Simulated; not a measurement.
**InSe: computed property card**

InSe:
```cif
data_In4Se4
_chemical_formula_sum 'In4 Se4'
_space_group_name_H-M_alt 'P 1'
_space_group_IT_number 1
_cell_length_a 4.03214
_cell_length_b 4.03214
_cell_length_c 16.76553
_cell_angle_alpha 90.000
_cell_angle_beta 90.000
_cell_angle_gamma 120.000
loop_
_space_group_symop_operation_xyz
  'x, y, z'
loop_
_atom_site_label
_atom_site_type_symbol
_atom_site_fract_x
_atom_site_fract_y
_atom_site_fract_z
_atom_site_occupancy
In1 In 0.33333 0.66667 0.33331 1
In2 In 0.66667 0.33333 0.66669 1
In3 In 0.66667 0.33333 0.83331 1
In4 In 0.33333 0.66667 0.16669 1
Se1 Se 0.33333 0.66667 0.58994 1
Se2 Se 0.66667 0.33333 0.41006 1
Se3 Se 0.66667 0.33333 0.08994 1
Se4 Se 0.33333 0.66667 0.91006 1
```

Space group P6_3/mmc (No. 194); conventional cell a = b = 4.0321 Å, c = 16.7655 Å, α = β = 90.00°, γ = 120.00°.

Method: plane-wave PAW PBE+D3(BJ). Structure relaxed to zero pressure with the same functional. Other levels are named where they apply.

Cell and energy:

| Item | Result |
|---|---|
| Volume per atom | 29.51 Å³ |
| Density | 5.45 g/cm³ |
| Formation energy from the elements (no fitted shifts) | -477 meV/atom |

Electronic structure:

| Property | Value |
|---|---|
| Band gap | 0.37 eV (direct) |
| Valence-band maximum | at Γ |
| Conduction-band minimum | at Γ |
| Electron effective mass | 0.041, 0.11, 0.11 mₑ (principal values) |
| Electron effective mass with spin–orbit coupling | 0.039, 0.11, 0.11 mₑ (principal values) |
| Hole effective mass | 0.040, 2.9, 2.9 mₑ (principal values) |
| Hole effective mass with spin–orbit coupling | 0.039, 1.1, 1.1 mₑ (principal values) |
| Gap with spin–orbit coupling | 0.34 eV |

Mechanics:

| Property | Value |
|---|---|
| Bulk modulus (Birch–Murnaghan fit) | 24.0 GPa |
| Pressure derivative B′ | 9.6 |

Measured values beside these (the calculation is for a static lattice, so differences also hold thermal and zero-point effects unless the basis says static lattice):

| quantity | measured | PBE+D3(BJ) | basis and source |
|---|---|---|---|
| gap (eV) | 1.17 | 0.37 (0.34 with spin–orbit coupling) | temperature not stated; as given in Sangtae Kim, Miso Lee, Changho Hong et al., Scientific Data (2020), doi:10.1038/s41597-020-00723-8 |

The PBE+D3(BJ) relaxation kept the symmetry of its start. The references are the lowest solids computed at this level, not always the standard phases. Spin–orbit coupling is left out wherever it is not named.

Potentials: the later of the program's two PAW sets.
